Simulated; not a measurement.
# AlLiH2 (singlet): from Hartree-Fock to the top rungs at distance Al1–Li2 = 4.166 Å, 6-31G

How much of the correlation energy of AlLiH2 (singlet) does each wave-function method recover here?

Method: 6-31G, core rule «outside noble gas», up to 6 orbitals frozen; program: unnamed code, Gaussian basis.

Plan: UHF; CCSD(T) on RHF; CCSD(T) on UHF; BCCD(T) on RHF; CISD; CCSDT(Q) on RHF; CCSDT(Q) on UHF; CCSDTQ on RHF; CCSDTQ on UHF; CASSCF and MRCISD+Q, 2 electrons in 2 orbitals; CASSCF and NEVPT2, 2 electrons in 2 orbitals; Full CI.

41 further runs of the same task are left out: 22 for a known fault of the program, 15 that didn't finish, 4 set aside as unsound or not needed.

## (1) The geometry

The geometry derives from a PBE0/def2-TZVP stationary point (not a proven minimum). One bond is set to the value named and the two fragments are kept rigid.

4 atoms, charge 0, spin multiplicity 1.

Atoms are counted from 1 here; the program's logs count them from 0.

Bond lengths: Al1–H3 1.618 Å, Al1–H4 1.618 Å. Angles: H3–Al1–H4 107.9°.

In the tables R marks a restricted determinant and U an unrestricted one; 'pair' is the active space of 2 electrons in 2 orbitals; energies count from the table's Hartree-Fock row.

## (2) UHF

Contents of in.yaml:

```yaml
crystal:
  periodic: [false, false, false]
  atoms:
    - {symbol: Al, position_ang: [0.000000, 0.000000, 0.751181]}
    - {symbol: Li, position_ang: [0.000000, 0.000000, -3.414819]}
    - {symbol: H, position_ang: [0.000000, 1.307862, 1.703590]}
    - {symbol: H, position_ang: [0.000000, -1.307862, 1.703590]}
basis:
  gaussian: {orbitals: 6-31G}
magnetization: {spin_polarized: true, initial_magnetization: 0}
hamiltonian: {xc: hf}
output: {orbitals: {seedname: orbitals}}
```

The run is started by

```bash
$ dft run in.yaml --threads 1 --pin off --events-out ev --progress --plain --max-ram 2393MiB
```

The log of the run:

```text
Functional definition: HF
  name "HF"
  cite "Fock, Z. Phys. 61, 126 (1930) doi:10.1007/BF01340294"
  parent pbe
  exchange = exact_x
  correlation = 0
328 factors; integrals over basis functions are off by at most 1.5e-4 eV
mean field evaluation 1: about -6813.3819 eV, gradient 4.7e0 eV
mean field evaluation 2: about -6813.3994 eV, gradient 4.8e0 eV
mean field evaluation 4: about -6813.9312 eV, gradient 3.9e-1 eV
mean field evaluation 8: about -6813.9360 eV, gradient 6.4e-2 eV
mean field evaluation 16: about -6814.0612 eV, gradient 8.0e-1 eV
mean field evaluation 32: about -6814.3802 eV, gradient 7.6e-3 eV
mean field evaluation 64: about -6813.7842 eV, gradient 4.3e0 eV
mean field evaluation 96: about -6813.9362 eV, gradient 1.9e-2 eV
mean field evaluation 128: about -6800.6700 eV, gradient 1.1e1 eV
mean field -6814.38017122 eV, -250.4238523395 hartree, gradient 6.9e-5 eV, S^2 0.794086; 6 other end points of the search recorded, 0 dependent functions left out
reference -6814.38017122 eV, -250.4238523395 hartree; 9, 9 occupied and 17, 17 virtual orbitals, 328 factors
Total energy: -6814.38017122 eV, -250.4238523395 hartree
```

Run time: 0.27 s. Hardware: 1 thread of AMD EPYC 9B14, shared host.

From the report: ⟨S²⟩ of the determinant 0.794 (pure singlet: 0.00). The determinant is far from a pure spin state, so its energy mixes those of several spin states (harmless only where they are near-degenerate, as at dissociation).

The unrestricted solution breaks the spin symmetry, so the restricted determinant is unstable here.

## (3) CCSD(T) on RHF

Edit in.yaml of step 2 so:

```diff
@@ -9,4 +9,4 @@
   gaussian: {orbitals: 6-31G}
-magnetization: {spin_polarized: true, initial_magnetization: 0}
-hamiltonian: {xc: hf}
-output: {orbitals: {seedname: orbitals}}
+magnetization: {spin_polarized: false}
+correlation: {method: ccsd_t, electrons: outside_noble_gas}
+output: {forces: true}
```

Launched as before.

The log of the run (excerpt; [...] marks lines left out):

```text
Functional definition: HF
  name "HF"
  cite "Fock, Z. Phys. 61, 126 (1930) doi:10.1007/BF01340294"
  parent pbe
[...]
328 factors; integrals over basis functions are off by at most 1.5e-4 eV
[...]
mean field -6813.93619207 eV, -250.4075364067 hartree, gradient 1.8e-6 eV, S^2 0.000000; 3 other end points of the search recorded, 0 dependent functions left out; unrestricted orbitals would lower it
determinant -6813.93619207 eV, -250.4075364067 hartree, with singles and doubles -6815.87134386 eV, -250.4786519235 hartree
determinant -6808.97882355 eV, -250.2253564738 hartree, with singles and doubles -6811.55942273 eV, -250.3201917444 hartree
6 core orbitals not correlated: weight in the atoms' cores, before any rotation towards them, 1.000 or more for the frozen orbitals, at most 0.000 for the correlated occupied ones
reference -6813.93619207 eV, -250.4075364067 hartree; 3, 3 occupied and 17, 17 virtual orbitals, 328 factors
second order -1.26804029 eV of doubles, -0.00000000 eV of singles
cycle   1  -1.93611926 eV  change   -9.7e-4 eV  update   3.4e-3
[...]
cycle   9  -1.93650616 eV  change    3.8e-6 eV  update   2.3e-6
perturbative correction -0.05051378 eV, -0.0018563472 hartree
[...]
Total energy: -6815.92321201 eV, -250.4805580426 hartree
Atom 0 at     0.000000     0.000000     0.751181 Å, force     0.000000    -0.000000    -0.722835 eV/Å
Atom 1 at     0.000000     0.000000    -3.414819 Å, force    -0.000000    -0.000000     0.610286 eV/Å
Atom 2 at     0.000000     1.307862     1.703590 Å, force    -0.000000     0.442363     0.056275 eV/Å
Atom 3 at     0.000000    -1.307862     1.703590 Å, force    -0.000000    -0.442363     0.056275 eV/Å
Dipole moment:     0.000000     0.000000    -1.090276 e Å
```

It took 0.39 s on 1 thread of AMD EPYC 9B14, shared host.

From the report: correlation -1.9870 eV; T1 0.054; largest double amplitude 0.22.

## (4) CCSD(T) on UHF

Edit in.yaml of step 3 so:

```diff
@@ -9,3 +9,3 @@
   gaussian: {orbitals: 6-31G}
-magnetization: {spin_polarized: false}
+magnetization: {spin_polarized: true, initial_magnetization: 0}
 correlation: {method: ccsd_t, electrons: outside_noble_gas}
```

Same command.

The log of the run (excerpt; [...] marks lines left out):

```text
Functional definition: HF
  name "HF"
  cite "Fock, Z. Phys. 61, 126 (1930) doi:10.1007/BF01340294"
  parent pbe
[...]
328 factors; integrals over basis functions are off by at most 1.5e-4 eV
[...]
mean field -6814.38017122 eV, -250.4238523395 hartree, gradient 4.1e-6 eV, S^2 0.794089; 12 other end points of the search recorded, 0 dependent functions left out
determinant -6814.38017122 eV, -250.4238523395 hartree, with singles and doubles -6815.79918206 eV, -250.4760000262 hartree
determinant -6812.98373712 eV, -250.3725343329 hartree, with singles and doubles -6814.69715899 eV, -250.4355014252 hartree
determinant -6812.42753974 eV, -250.3520944562 hartree, with singles and doubles -6814.01185091 eV, -250.4103168178 hartree
determinant -6812.42677963 eV, -250.3520665228 hartree, with singles and doubles -6814.08261807 eV, -250.4129174629 hartree
[...]
6 core orbitals not correlated: weight in the atoms' cores, before any rotation towards them, 1.000 or more for the frozen orbitals, at most 0.000 for the correlated occupied ones
reference -6814.38017122 eV, -250.4238523395 hartree; 3, 3 occupied and 17, 17 virtual orbitals, 328 factors
second order -0.88768456 eV of doubles, -0.00000000 eV of singles
cycle   1  -1.42121285 eV  change   -2.2e-3 eV  update   1.1e-2
[...]
cycle  17  -1.47921153 eV  change    2.8e-8 eV  update   7.3e-7
perturbative correction -0.04663680 eV, -0.0017138709 hartree
[...]
Total energy: -6815.90601955 eV, -250.4799262315 hartree
Atom 0 at     0.000000     0.000000     0.751181 Å, force     0.000000    -0.000000    -0.741090 eV/Å
Atom 1 at     0.000000     0.000000    -3.414819 Å, force    -0.000000     0.000000     0.640720 eV/Å
Atom 2 at     0.000000     1.307862     1.703590 Å, force    -0.000000     0.430507     0.050185 eV/Å
Atom 3 at     0.000000    -1.307862     1.703590 Å, force    -0.000000    -0.430507     0.050185 eV/Å
Dipole moment:    -0.000000    -0.000000    -1.136794 e Å
```

Run time: 1.2 s. Hardware: 1 thread of AMD EPYC 9B14, shared host.

From the report: ⟨S²⟩ of the determinant 0.794 (pure singlet: 0.00); correlation -1.5258 eV; T1 0.115; largest double amplitude 0.25. The determinant is far from a pure spin state, so its energy mixes those of several spin states (harmless only where they are near-degenerate, as at dissociation).

## (5) BCCD(T) on RHF

Edit in.yaml of step 4 so:

```diff
@@ -9,4 +9,3 @@
   gaussian: {orbitals: 6-31G}
-magnetization: {spin_polarized: true, initial_magnetization: 0}
-correlation: {method: ccsd_t, electrons: outside_noble_gas}
-output: {forces: true}
+magnetization: {spin_polarized: false}
+correlation: {method: bccd_t, electrons: outside_noble_gas}
```

The command is unchanged.

The log of the run (excerpt; [...] marks lines left out):

```text
Functional definition: HF
  name "HF"
  cite "Fock, Z. Phys. 61, 126 (1930) doi:10.1007/BF01340294"
  parent pbe
[...]
328 factors; integrals over basis functions are off by at most 1.5e-4 eV
[...]
mean field -6813.93619207 eV, -250.4075364067 hartree, gradient 1.8e-6 eV, S^2 0.000000; 3 other end points of the search recorded, 0 dependent functions left out; unrestricted orbitals would lower it
determinant -6813.93619207 eV, -250.4075364067 hartree, with singles and doubles -6815.87134386 eV, -250.4786519235 hartree
determinant -6808.97882355 eV, -250.2253564738 hartree, with singles and doubles -6811.55942273 eV, -250.3201917444 hartree
6 core orbitals not correlated: weight in the atoms' cores, before any rotation towards them, 1.000 or more for the frozen orbitals, at most 0.000 for the correlated occupied ones
reference -6813.93619207 eV, -250.4075364067 hartree; 3, 3 occupied and 17, 17 virtual orbitals, 328 factors
second order -1.26804029 eV of doubles, -0.00000000 eV of singles
cycle   1  -1.94919147 eV  change   -1.4e-2 eV  update   3.3e-2
[...]
cycle  11  -1.93531461 eV  change    1.0e-6 eV  update   2.7e-6
perturbative correction -0.04976273 eV, -0.0018287468 hartree
Total energy: -6815.92126941 eV, -250.4804866535 hartree
```

Run time: 0.33 s. Hardware: 1 thread of AMD EPYC 9B14, shared host.

From the report: correlation -1.9851 eV; largest double amplitude 0.23.

## (6) CISD

Edit in.yaml of step 5 so:

```diff
@@ -9,3 +9,2 @@
   gaussian: {orbitals: 6-31G}
-magnetization: {spin_polarized: false}
-correlation: {method: bccd_t, electrons: outside_noble_gas}
+correlation: {active_space: {ras: {orbitals: [3, 0, 17], electrons: 6, max_holes: 2, max_particles: 2}, fixed_orbitals: true}}
```

The command is unchanged.

The log of the run:

```text
Functional definition: HF
  name "HF"
  cite "Fock, Z. Phys. 61, 126 (1930) doi:10.1007/BF01340294"
  parent pbe
  exchange = exact_x
  correlation = 0
328 factors; integrals over basis functions are off by at most 1.5e-4 eV
mean field evaluation 1: about -6813.3980 eV, gradient 6.7e0 eV
mean field evaluation 2: about -6813.4011 eV, gradient 6.7e0 eV
mean field evaluation 4: about -6813.9321 eV, gradient 5.5e-1 eV
mean field evaluation 8: about -6813.9362 eV, gradient 3.6e-4 eV
mean field evaluation 16: about -6808.9788 eV, gradient 2.2e-3 eV
mean field evaluation 32: about -6808.9788 eV, gradient 2.6e-3 eV
mean field -6813.93619207 eV, -250.4075364067 hartree, gradient 1.8e-6 eV, S^2 0.000000; 3 other end points of the search recorded, 0 dependent functions left out
reference -6813.93619207 eV, -250.4075364067 hartree; 9, 9 occupied and 17, 17 virtual orbitals, 328 factors
state -6815.74458236 eV, -250.4739935242 hartree
Total energy: -6815.74458236 eV, -250.4739935242 hartree
```

Run time: 0.24 s. Hardware: 1 thread of AMD EPYC 9B14, shared host.

From the report: 1,136 determinants.

## (7) CCSDT(Q) on RHF

Edit in.yaml of step 6 so:

```diff
@@ -9,2 +9,3 @@
   gaussian: {orbitals: 6-31G}
-correlation: {active_space: {ras: {orbitals: [3, 0, 17], electrons: 6, max_holes: 2, max_particles: 2}, fixed_orbitals: true}}
+magnetization: {spin_polarized: false}
+correlation: {method: ccsdt_q, electrons: outside_noble_gas}
```

Launched as before.

The log of the run (excerpt; [...] marks lines left out):

```text
Functional definition: HF
  name "HF"
  cite "Fock, Z. Phys. 61, 126 (1930) doi:10.1007/BF01340294"
  parent pbe
[...]
543 factors; integrals over basis functions are off by at most 1.1e-7 eV
[...]
mean field -6813.93625925 eV, -250.4075388755 hartree, gradient 2.0e-6 eV, S^2 0.000000; 3 other end points of the search recorded, 0 dependent functions left out; unrestricted orbitals would lower it
determinant -6813.93625925 eV, -250.4075388755 hartree, with singles and doubles -6815.87141446 eV, -250.4786545177 hartree
determinant -6808.97887603 eV, -250.2253584024 hartree, with singles and doubles -6811.55947529 eV, -250.3201936762 hartree
6 core orbitals not correlated: weight in the atoms' cores, before any rotation towards them, 1.000 or more for the frozen orbitals, at most 0.000 for the correlated occupied ones
reference -6813.93625925 eV, -250.4075388755 hartree; 3, 3 occupied and 17, 17 virtual orbitals, 543 factors
second order -1.26806149 eV of doubles, -0.00000000 eV of singles
cycle   1  -1.62356505 eV  change   -3.6e-1 eV  update   9.5e-2
[...]
cycle  17  -2.00593033 eV  change    1.5e-7 eV  update   5.2e-7
perturbative correction -0.00457507 eV, -0.0001681307 hartree
Total energy: -6815.94676465 eV, -250.4814235864 hartree
```

Wall time 0.6 s (1 thread of AMD EPYC 9B14, shared host).

From the report: correlation -2.0105 eV; T1 0.060; largest double amplitude 0.24.

## (8) CCSDT(Q) on UHF

Edit in.yaml of step 7 so:

```diff
@@ -9,3 +9,3 @@
   gaussian: {orbitals: 6-31G}
-magnetization: {spin_polarized: false}
+magnetization: {spin_polarized: true, initial_magnetization: 0}
 correlation: {method: ccsdt_q, electrons: outside_noble_gas}
```

The command is unchanged.

The log of the run (excerpt; [...] marks lines left out):

```text
Functional definition: HF
  name "HF"
  cite "Fock, Z. Phys. 61, 126 (1930) doi:10.1007/BF01340294"
  parent pbe
[...]
543 factors; integrals over basis functions are off by at most 1.1e-7 eV
[...]
mean field -6814.38024345 eV, -250.4238549938 hartree, gradient 2.9e-6 eV, S^2 0.794090; 15 other end points of the search recorded, 0 dependent functions left out
determinant -6814.38024345 eV, -250.4238549938 hartree, with singles and doubles -6815.79924981 eV, -250.4760025157 hartree
determinant -6812.98380827 eV, -250.3725369477 hartree, with singles and doubles -6814.69733896 eV, -250.4355080389 hartree
determinant -6812.42761707 eV, -250.3520972980 hartree, with singles and doubles -6814.01211981 eV, -250.4103266995 hartree
determinant -6812.42685172 eV, -250.3520691720 hartree, with singles and doubles -6814.08269172 eV, -250.4129201696 hartree
determinant -6812.33969297 eV, -250.3488661468 hartree, with singles and doubles -6813.61458060 eV, -250.3957174031 hartree
determinant -6811.49482934 eV, -250.3178179813 hartree, with singles and doubles -6813.36871678 eV, -250.3866820743 hartree
determinant -6810.95643041 eV, -250.2980321856 hartree, with singles and doubles -6812.63889532 eV, -250.3598616305 hartree
determinant -6813.93625925 eV, -250.4075388755 hartree, with singles and doubles -6815.87173301 eV, -250.4786662243 hartree
6 core orbitals not correlated: weight in the atoms' cores, before any rotation towards them, 1.000 or more for the frozen orbitals, at most 0.000 for the correlated occupied ones
reference -6814.38024345 eV, -250.4238549938 hartree; 3, 3 occupied and 17, 17 virtual orbitals, 543 factors
second order -0.88769517 eV of doubles, -0.00000000 eV of singles
cycle   1  -1.15161576 eV  change   -2.6e-1 eV  update   5.9e-2
[...]
cycle  25  -1.56136758 eV  change    1.3e-7 eV  update   2.6e-7
perturbative correction -0.00476956 eV, -0.0001752782 hartree
Total energy: -6815.94638059 eV, -250.4814094721 hartree
```

Wall time 3.2 s (1 thread of AMD EPYC 9B14, shared host).

From the report: ⟨S²⟩ of the determinant 0.794 (pure singlet: 0.00); correlation -1.5661 eV; T1 0.142; largest double amplitude 0.34. The determinant is far from a pure spin state, so its energy mixes those of several spin states (harmless only where they are near-degenerate, as at dissociation).

## (9) CCSDTQ on RHF

Edit in.yaml of step 8 so:

```diff
@@ -9,3 +9,3 @@
   gaussian: {orbitals: 6-31G}
-magnetization: {spin_polarized: true, initial_magnetization: 0}
-correlation: {method: ccsdt_q, electrons: outside_noble_gas}
+magnetization: {spin_polarized: false}
+correlation: {method: ccsdtq, electrons: outside_noble_gas}
```

Same command.

The log of the run (excerpt; [...] marks lines left out):

```text
Functional definition: HF
  name "HF"
  cite "Fock, Z. Phys. 61, 126 (1930) doi:10.1007/BF01340294"
  parent pbe
[...]
543 factors; integrals over basis functions are off by at most 1.1e-7 eV
[...]
mean field -6813.93625925 eV, -250.4075388755 hartree, gradient 2.0e-6 eV, S^2 0.000000; 3 other end points of the search recorded, 0 dependent functions left out; unrestricted orbitals would lower it
determinant -6813.93625925 eV, -250.4075388755 hartree, with singles and doubles -6815.87141446 eV, -250.4786545177 hartree
determinant -6808.97887603 eV, -250.2253584024 hartree, with singles and doubles -6811.55947529 eV, -250.3201936762 hartree
6 core orbitals not correlated: weight in the atoms' cores, before any rotation towards them, 1.000 or more for the frozen orbitals, at most 0.000 for the correlated occupied ones
reference -6813.93625925 eV, -250.4075388755 hartree; 3, 3 occupied and 17, 17 virtual orbitals, 543 factors
second order -1.26806149 eV of doubles, -0.00000000 eV of singles
cycle   1  -1.62356503 eV  change   -3.6e-1 eV  update   9.5e-2
[...]
cycle  21  -2.01172094 eV  change   -1.5e-7 eV  update   1.5e-7
Total energy: -6815.94798019 eV, -250.4814682565 hartree
```

Run time: 2.4 s. Hardware: 1 thread of AMD EPYC 9B14, shared host.

From the report: correlation -2.0117 eV; T1 0.061; largest double amplitude 0.25.

## (10) CCSDTQ on UHF

Edit in.yaml of step 9 so:

```diff
@@ -9,3 +9,3 @@
   gaussian: {orbitals: 6-31G}
-magnetization: {spin_polarized: false}
+magnetization: {spin_polarized: true, initial_magnetization: 0}
 correlation: {method: ccsdtq, electrons: outside_noble_gas}
```

Launched as before.

The log of the run (excerpt; [...] marks lines left out):

```text
Functional definition: HF
  name "HF"
  cite "Fock, Z. Phys. 61, 126 (1930) doi:10.1007/BF01340294"
  parent pbe
[...]
543 factors; integrals over basis functions are off by at most 1.1e-7 eV
[...]
mean field -6814.38024345 eV, -250.4238549938 hartree, gradient 2.9e-6 eV, S^2 0.794090; 15 other end points of the search recorded, 0 dependent functions left out
determinant -6814.38024345 eV, -250.4238549938 hartree, with singles and doubles -6815.79924981 eV, -250.4760025157 hartree
determinant -6812.98380827 eV, -250.3725369477 hartree, with singles and doubles -6814.69733896 eV, -250.4355080389 hartree
determinant -6812.42761707 eV, -250.3520972980 hartree, with singles and doubles -6814.01211981 eV, -250.4103266995 hartree
determinant -6812.42685172 eV, -250.3520691720 hartree, with singles and doubles -6814.08269172 eV, -250.4129201696 hartree
determinant -6812.33969297 eV, -250.3488661468 hartree, with singles and doubles -6813.61458060 eV, -250.3957174031 hartree
determinant -6811.49482934 eV, -250.3178179813 hartree, with singles and doubles -6813.36871678 eV, -250.3866820743 hartree
determinant -6810.95643041 eV, -250.2980321856 hartree, with singles and doubles -6812.63889532 eV, -250.3598616305 hartree
determinant -6813.93625925 eV, -250.4075388755 hartree, with singles and doubles -6815.87173301 eV, -250.4786662243 hartree
6 core orbitals not correlated: weight in the atoms' cores, before any rotation towards them, 1.000 or more for the frozen orbitals, at most 0.000 for the correlated occupied ones
reference -6814.38024345 eV, -250.4238549938 hartree; 3, 3 occupied and 17, 17 virtual orbitals, 543 factors
second order -0.88769517 eV of doubles, -0.00000000 eV of singles
cycle   1  -1.15161576 eV  change   -2.6e-1 eV  update   5.9e-2
[...]
cycle  33  -1.56759666 eV  change   7.7e-10 eV  update   5.3e-7
Total energy: -6815.94784010 eV, -250.4814631085 hartree
```

Wall time 17 s (1 thread of AMD EPYC 9B14, shared host).

From the report: ⟨S²⟩ of the determinant 0.794 (pure singlet: 0.00); correlation -1.5676 eV; T1 0.145; largest double amplitude 0.35. The determinant is far from a pure spin state, so its energy mixes those of several spin states (harmless only where they are near-degenerate, as at dissociation).

## (11) CASSCF and MRCISD+Q, 2 electrons in 2 orbitals

Edit in.yaml of step 10 so:

```diff
@@ -9,3 +9,2 @@
   gaussian: {orbitals: 6-31G}
-magnetization: {spin_polarized: true, initial_magnetization: 0}
-correlation: {method: ccsdtq, electrons: outside_noble_gas}
+correlation: {method: fic_mrcisd_q, electrons: outside_noble_gas, active_space: {window: {electrons: 2, orbitals: 2}}}
```

Same command.

The log of the run (excerpt; [...] marks lines left out):

```text
Functional definition: HF
  name "HF"
  cite "Fock, Z. Phys. 61, 126 (1930) doi:10.1007/BF01340294"
  parent pbe
[...]
328 factors; integrals over basis functions are off by at most 1.5e-4 eV
[...]
mean field -6813.93619207 eV, -250.4075364067 hartree, gradient 1.8e-6 eV, S^2 0.000000; 3 other end points of the search recorded, 0 dependent functions left out; unrestricted orbitals would lower it
reference -6813.93619207 eV, -250.4075364067 hartree; 9, 9 occupied and 17, 17 virtual orbitals, 328 factors
state -6814.62281124 eV, -250.4327691960 hartree
contracted CI cycle   1: correlation 0.00000000 eV, 0.0000000000 hartree, residual 6.85e0 eV
contracted CI cycle   2: correlation -1.20284289 eV, -0.0442036610 hartree, residual 1.20e0 eV
contracted CI cycle   3: correlation -1.25855143 eV, -0.0462509120 hartree, residual 3.67e-1 eV
contracted CI cycle   4: correlation -1.26328020 eV, -0.0464246911 hartree, residual 1.19e-1 eV
contracted CI cycle   5: correlation -1.26391353 eV, -0.0464479654 hartree, residual 5.44e-2 eV
contracted CI cycle   6: correlation -1.26404408 eV, -0.0464527632 hartree, residual 2.24e-2 eV
contracted CI cycle   7: correlation -1.26406706 eV, -0.0464536078 hartree, residual 1.09e-2 eV
contracted CI cycle   8: correlation -1.26407221 eV, -0.0464537967 hartree, residual 4.99e-3 eV
contracted CI cycle   9: correlation -1.26407335 eV, -0.0464538389 hartree, residual 1.91e-3 eV
contracted CI cycle  10: correlation -1.26407348 eV, -0.0464538436 hartree, residual 6.35e-4 eV
state -6814.62281124 eV, -250.4327691960 hartree; corrected -6815.94671861 eV, -250.4814218942 hartree
Total energy: -6815.94671861 eV, -250.4814218942 hartree
```

Run time: 0.36 s. Hardware: 1 thread of AMD EPYC 9B14, shared host.

From the report: 4 determinants; active occupations 1.73, 0.27.

(Part 1 of 2 ends here.)
